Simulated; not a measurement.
# SiH₃S (quartet): one geometry, many settings

What do other methods and options give for SiH₃S (quartet) at this geometry, and how long do they take?

The runs use an electronic-structure code, Gaussian basis; the settings change from run to run.

22 further runs of the same task are left out: 1 for a known fault of the program, 7 that didn't finish, 14 set aside as unsound or not needed.

**1. The system**

The geometry is a PBE0/def2-TZVP stationary point (not a proven minimum) of the parent state, kept for this charge and spin.

5 atoms, charge 0, spin multiplicity 4.

Atoms are counted from 1 here; the program's logs count them from 0.

Bond lengths: Si1–S2 2.121 Å, Si1–H3 1.489 Å, Si1–H4 1.485 Å, Si1–H5 1.485 Å. Angles: S2–Si1–H3 103.6°, S2–Si1–H4 112.2°, S2–Si1–H5 112.2°, H3–Si1–H4 109.7°, H3–Si1–H5 109.7°, H4–Si1–H5 109.4°.

**2. MP2 on ROHF/cc-pVDZ**

File in.yaml:

```yaml
crystal:
  periodic: [false, false, false]
  atoms:
    - {symbol: Si, position_ang: [0.000000, -0.000202, 1.052928]}
    - {symbol: S, position_ang: [0.000000, -0.004525, -1.067767]}
    - {symbol: H, position_ang: [0.000088, 1.448282, 1.400063]}
    - {symbol: H, position_ang: [1.211621, -0.649429, 1.614567]}
    - {symbol: H, position_ang: [-1.211700, -0.649282, 1.614567]}
basis:
  gaussian: {orbitals: cc-pVDZ}
magnetization: {spin_polarized: false, initial_magnetization: 3}
correlation: {method: mp2, electrons: valence}
accuracy: high
output: {forces: true}
```

Launch:

```
> dft run in.yaml --threads 1 --pin off --events-out ev --progress --plain --max-ram 2393MiB
```

Standard output:

```text
Functional definition: HF
  name "HF"
  cite "Fock, Z. Phys. 61, 126 (1930) doi:10.1007/BF01340294"
  parent pbe
  exchange = exact_x
  correlation = 0
1148 factors; integrals over basis functions are off by at most 3.9e-9 eV
mean field evaluation 1: about -18719.4572 eV, gradient 1.1e1 eV
mean field evaluation 2: about -18719.4712 eV, gradient 1.1e1 eV
mean field evaluation 4: about -18720.8423 eV, gradient 2.1e0 eV
mean field evaluation 8: about -18720.8848 eV, gradient 1.1e-2 eV
mean field evaluation 16: about -18720.0523 eV, gradient 3.9e0 eV
mean field -18720.88477265 eV, -687.9798259233 hartree, gradient 4.1e-8 eV, S^2 3.750000; 2 other end points of the search recorded, 0 dependent functions left out
mean field evaluation 32: about -18721.0476 eV, gradient 1.1e-2 eV
10 core orbitals not correlated: weight in the atoms' cores, before any rotation towards them, 1.000 or more for the frozen orbitals, at most 0.000 for the correlated occupied ones
reference -18720.88477265 eV, -687.9798259233 hartree; 8, 5 occupied and 33, 36 virtual orbitals, 1148 factors
second order -5.64876042 eV of doubles, -0.10788131 eV of singles
the calculation of the forces begins
Total energy: -18726.64141438 eV, -688.1913786049 hartree
Atom 0 at     0.000000    -0.000202     1.052928 Å, force    -0.000033    -0.534513     6.848806 eV/Å
Atom 1 at     0.000000    -0.004525    -1.067767 Å, force     0.000022     0.347967    -6.772179 eV/Å
Atom 2 at     0.000088     1.448282     1.400063 Å, force     0.000005     0.086582    -0.348369 eV/Å
Atom 3 at     1.211621    -0.649429     1.614567 Å, force     0.131012     0.049974     0.135871 eV/Å
Atom 4 at    -1.211700    -0.649282     1.614567 Å, force    -0.131006     0.049990     0.135871 eV/Å
Dipole moment:     0.000002     0.027212    -0.715124 e Å
```

It took 2.8 s on 1 thread of Intel Xeon Platinum 8488C, shared host.

**3. MP2 on UHF/cc-pVDZ**

in.yaml, as its differences from that of step 2:

```diff
@@ -10,5 +10,4 @@
   gaussian: {orbitals: cc-pVDZ}
-magnetization: {spin_polarized: false, initial_magnetization: 3}
-correlation: {method: mp2, electrons: valence}
-accuracy: high
-output: {forces: true}
+magnetization: {spin_polarized: true, initial_magnetization: 3}
+hamiltonian: {pseudopotentials: {relativity: scalar}}
+correlation: {method: mp2, electrons: outside_noble_gas}
```

Launched as before.

Standard output:

```text
Functional definition: HF
  name "HF"
  cite "Fock, Z. Phys. 61, 126 (1930) doi:10.1007/BF01340294"
  parent pbe
  exchange = exact_x
  correlation = 0
503 factors; integrals over basis functions are off by at most 1.1e-3 eV
mean field evaluation 1: about -18760.6693 eV, gradient 9.4e0 eV
mean field evaluation 2: about -18760.6777 eV, gradient 9.4e0 eV
mean field evaluation 4: about -18761.8793 eV, gradient 1.7e0 eV
mean field evaluation 8: about -18761.9646 eV, gradient 1.5e-1 eV
mean field evaluation 16: about -18761.8344 eV, gradient 1.5e0 eV
mean field -18761.96647041 eV, -689.4895504698 hartree, gradient 1.9e-6 eV, S^2 3.764041; 2 other end points of the search recorded, 0 dependent functions left out
10 core orbitals not correlated: weight in the atoms' cores, before any rotation towards them, 1.000 or more for the frozen orbitals, at most 0.000 for the correlated occupied ones
reference -18761.96647041 eV, -689.4895504698 hartree; 8, 5 occupied and 33, 36 virtual orbitals, 503 factors
second order -5.54622804 eV of doubles, -0.00000000 eV of singles
Total energy: -18767.51269845 eV, -689.6933705909 hartree
Relativity: scalar
```

Wall time 0.54 s (1 thread of Intel Xeon Platinum 8488C, shared host).

From the report: ⟨S²⟩ of the determinant 3.764 (pure quartet: 3.75).

**4. CCSD on UHF/cc-pVDZ**

in.yaml, as its differences from that of step 3:

```diff
@@ -11,3 +11,2 @@
 magnetization: {spin_polarized: true, initial_magnetization: 3}
-hamiltonian: {pseudopotentials: {relativity: scalar}}
-correlation: {method: mp2, electrons: outside_noble_gas}
+correlation: {method: ccsd, electrons: outside_noble_gas}
```

Launched as before.

Standard output (excerpt; [...] marks lines left out):

```text
Functional definition: HF
  name "HF"
  cite "Fock, Z. Phys. 61, 126 (1930) doi:10.1007/BF01340294"
  parent pbe
[...]
503 factors; integrals over basis functions are off by at most 1.1e-3 eV
[...]
mean field -18721.04754139 eV, -687.9858075643 hartree, gradient 2.1e-6 eV, S^2 3.764167; 8 other end points of the search recorded, 0 dependent functions left out
determinant -18721.04754139 eV, -687.9858075643 hartree, with singles and doubles -18727.80968904 eV, -688.2343119068 hartree
determinant -18719.56715940 eV, -687.9314045296 hartree, with singles and doubles -18726.27729534 eV, -688.1779974772 hartree
determinant -18719.50596052 eV, -687.9291555121 hartree, with singles and doubles -18726.22975849 eV, -688.1762505303 hartree
determinant -18719.28454179 eV, -687.9210185240 hartree, with singles and doubles -18726.06193714 eV, -688.1700832094 hartree
determinant -18719.20090714 eV, -687.9179450073 hartree, with singles and doubles -18725.98239721 eV, -688.1671601706 hartree
10 core orbitals not correlated: weight in the atoms' cores, before any rotation towards them, 1.000 or more for the frozen orbitals, at most 0.000 for the correlated occupied ones
reference -18721.04754139 eV, -687.9858075643 hartree; 8, 5 occupied and 33, 36 virtual orbitals, 503 factors
second order -5.54296913 eV of doubles, -0.00000000 eV of singles
cycle   1  -6.76274666 eV  change   -6.0e-4 eV  update   2.0e-3
[...]
cycle  10  -6.76393081 eV  change   -9.4e-6 eV  update   8.4e-6
Total energy: -18727.81147220 eV, -688.2343774367 hartree
```

Run time: 3.3 s. Hardware: 1 thread of Intel Xeon Platinum 8488C, shared host.

From the report: ⟨S²⟩ of the determinant 3.764 (pure quartet: 3.75); correlation -6.7639 eV; T1 0.030; largest double amplitude 0.03.

**5. CCSDT(Q)/B on ROHF/6-31G**

in.yaml, as its differences from that of step 4:

```diff
@@ -9,4 +9,6 @@
 basis:
-  gaussian: {orbitals: cc-pVDZ}
-magnetization: {spin_polarized: true, initial_magnetization: 3}
-correlation: {method: ccsd, electrons: outside_noble_gas}
+  gaussian: {orbitals: 6-31G}
+magnetization: {spin_polarized: false, initial_magnetization: 3}
+correlation: {method: ccsdt_q_b, electrons: outside_noble_gas}
+accuracy: high
+scf: {lower_state_search: off}
```

Same command.

Standard output (excerpt; [...] marks lines left out):

```text
Functional definition: HF
  name "HF"
  cite "Fock, Z. Phys. 61, 126 (1930) doi:10.1007/BF01340294"
  parent pbe
[...]
724 factors; integrals over basis functions are off by at most 3.8e-9 eV
[...]
mean field -18718.31218983 eV, -687.8852852486 hartree, gradient 2.7e-8 eV, S^2 3.750000; 0 other end points of the search recorded, 0 dependent functions left out
10 core orbitals not correlated: weight in the atoms' cores, before any rotation towards them, 1.000 or more for the frozen orbitals, at most 0.000 for the correlated occupied ones
reference -18718.31218983 eV, -687.8852852486 hartree; 8, 5 occupied and 14, 17 virtual orbitals, 724 factors
second order -2.18492764 eV of doubles, -0.03840352 eV of singles
cycle   1  -2.71394558 eV  change   -4.9e-1 eV  update   7.0e-2
[...]
cycle  32  -3.07711106 eV  change   2.1e-10 eV  update  9.0e-10
perturbative correction -0.00206563 eV, -0.0000759107 hartree
Total energy: -18721.39136652 eV, -687.9984429048 hartree
Checks for a lower state left out: stability, starts, cluster_reference, orbital_swaps, neighbouring_geometries, increment
```

It took 7.5 s on 1 thread of Intel Xeon Platinum 8488C, shared host.

From the report: correlation -3.0792 eV; T1 0.027; largest double amplitude 0.04.

**6. BCCD on ROHF/cc-pVDZ**

in.yaml, as its differences from that of step 5:

```diff
@@ -9,6 +9,6 @@
 basis:
-  gaussian: {orbitals: 6-31G}
+  gaussian: {orbitals: cc-pVDZ}
 magnetization: {spin_polarized: false, initial_magnetization: 3}
-correlation: {method: ccsdt_q_b, electrons: outside_noble_gas}
+correlation: {method: bccd, electrons: outside_noble_gas}
 accuracy: high
-scf: {lower_state_search: off}
+output: {forces: true}
```

Launched as before.

Standard output (excerpt; [...] marks lines left out):

```text
Functional definition: HF
  name "HF"
  cite "Fock, Z. Phys. 61, 126 (1930) doi:10.1007/BF01340294"
  parent pbe
[...]
1148 factors; integrals over basis functions are off by at most 3.9e-9 eV
[...]
mean field -18720.88477265 eV, -687.9798259233 hartree, gradient 4.1e-8 eV, S^2 3.750000; 4 other end points of the search recorded, 0 dependent functions left out
determinant -18720.88477265 eV, -687.9798259233 hartree, with singles and doubles -18727.80615144 eV, -688.2341819024 hartree
determinant -18718.16605567 eV, -687.8799149171 hartree, with singles and doubles -18725.65467493 eV, -688.1551165992 hartree
determinant -18717.40609050 eV, -687.8519867125 hartree, with singles and doubles -18724.54126023 eV, -688.1141993636 hartree
10 core orbitals not correlated: weight in the atoms' cores, before any rotation towards them, 1.000 or more for the frozen orbitals, at most 0.000 for the correlated occupied ones
reference -18720.88477265 eV, -687.9798259233 hartree; 8, 5 occupied and 33, 36 virtual orbitals, 1148 factors
second order -5.64876042 eV of doubles, -0.10788131 eV of singles
cycle   1  -6.91450197 eV  change    6.9e-3 eV  update   1.1e-2
[...]
cycle  29  -6.90951366 eV  change  -4.8e-11 eV  update   1.1e-9
[...]
Total energy: -18727.79428631 eV, -688.2337458670 hartree
Atom 0 at     0.000000    -0.000202     1.052928 Å, force    -0.000042    -0.681572     6.642145 eV/Å
Atom 1 at     0.000000    -0.004525    -1.067767 Å, force     0.000026     0.418622    -6.794827 eV/Å
Atom 2 at     0.000088     1.448282     1.400063 Å, force     0.000010     0.170504    -0.337007 eV/Å
Atom 3 at     1.211621    -0.649429     1.614567 Å, force     0.216340     0.046210     0.244845 eV/Å
Atom 4 at    -1.211700    -0.649282     1.614567 Å, force    -0.216335     0.046237     0.244845 eV/Å
Dipole moment:     0.000002     0.038794    -0.690306 e Å
```

It took 16 s on 1 thread of Intel Xeon Platinum 8488C, shared host; peak memory 0.37 GiB.

From the report: correlation -6.9095 eV; largest double amplitude 0.03.

**7. The runs in one table**

Where basis and cores are those of an earlier UCCSDT(Q)/cc-pVDZ run (-18728.0439 eV), and the state is the same kind, the miss against it is given.

```
                              level         correlated  functions  energy (eV)  from UCCSDT(Q) (meV)    time
                MP2 on ROHF/cc-pVDZ            valence         51  -18726.6414                1402.5   2.8 s
MP2 on UHF/cc-pVDZ (relativity set)  outside noble gas         51  -18767.5127                        0.54 s
                CCSD on UHF/cc-pVDZ  outside noble gas         51  -18727.8115                 232.5   3.3 s
           CCSDT(Q)/B on ROHF/6-31G  outside noble gas         32  -18721.3914                         7.5 s
               BCCD on ROHF/cc-pVDZ  outside noble gas         51  -18727.7943                 249.7    16 s
```

**8. What came out**

```
quantity                                        value
    runs                                            5
quickest  MP2 on UHF/cc-pVDZ (relativity set), 0.54 s
 slowest                   BCCD on ROHF/cc-pVDZ, 16 s
```

Total energies in different bases, with other cores or another treatment of relativity can't be set against each other. BCCD on ROHF/cc-pVDZ took 30 times as long as MP2 on UHF/cc-pVDZ (relativity set); the jobs differ in more than the method. Among the correlated runs with a miss given, it spans +232 to +1403 meV.
